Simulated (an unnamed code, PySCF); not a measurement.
System: C4H6, charge 0, singlet. C4H6 (SMILES C1[C@H]2C[C@@H]12).
B3LYP-D3(BJ)/def2-TZVP minimum from the unnamed code:
```xyz
10

C     -0.0068     1.1349     0.3090
C      0.0062    -1.1329     0.3165
C      0.7428     0.0032    -0.3166
C     -0.7422    -0.0053    -0.3179
H     -0.0083     1.2368     1.3937
H     -0.0117     2.0774    -0.2278
H      0.0058    -1.2276     1.4018
H      0.0121    -2.0789    -0.2142
H      1.4255     0.0044    -1.1486
H     -1.4234    -0.0119    -1.1511
```
Charge 0, spin multiplicity 1.

Wanted: enthalpy of formation at 298 K (by atomisation, with ideal-gas terms from PySCF's Hessian at B3LYP-D3(BJ)/def2-TZVP and the atoms' measured values of the G2/97 table; no spin-orbit terms), in kJ/mol. Radicals and triplets start from unrestricted determinants; spin-orbit coupling is neglected. CBS(X,Y): correlation extrapolated as X^-3, Hartree-Fock from the larger set. A bracket is a step between two methods taken in the basis named. The functionals are non-relativistic, so their misses hold any scalar relativity. 'core' is core correlation in cc-pwCVTZ, 'X2C' scalar relativity in cc-pVTZ-DK, both at CCSD(T). Where a partner has so few electrons that a lower coupled-cluster level is exact, that level stands in.

Measured: 51.9 kcal/mol, 217.1 kJ/mol (G2/97 table in ASE (Curtiss et al.)); atomic spin-orbit terms, which the calculations lack, would raise the computed values.

Q: How far off this value is PBE/def2-TZVPD (unnamed code), in which direction, and which of these levels come nearer: r2SCAN/def2-TZVPD, B3LYP/def2-TZVPD, PBE0/def2-TZVPD, wB97M-V/def2-TZVPD, CCSD(T)/CBS(cc-pVTZ,cc-pVQZ) + core + X2C?

A: PBE gives 119.4 kJ/mol, 97.7 kJ/mol below it. Errors of the others: r2SCAN/def2-TZVPD (unnamed code) -6.7; B3LYP/def2-TZVPD (unnamed code) 43.3; PBE0/def2-TZVPD (unnamed code) -38.9; wB97M-V/def2-TZVPD (unnamed code) -2.2; CCSD(T)/CBS(cc-pVTZ,cc-pVQZ) + core + X2C (unnamed code) 4.4; CCSD(T)/CBS(cc-pVTZ,cc-pVQZ) + [CCSDT(Q) - CCSD(T)]/cc-pVDZ + core + X2C (unnamed code) 2.9 kJ/mol. Nearer than PBE: r2SCAN/def2-TZVPD, B3LYP/def2-TZVPD, PBE0/def2-TZVPD, wB97M-V/def2-TZVPD, CCSD(T)/CBS(cc-pVTZ,cc-pVQZ) + core + X2C, CCSD(T)/CBS(cc-pVTZ,cc-pVQZ) + [CCSDT(Q) - CCSD(T)]/cc-pVDZ + core + X2C.
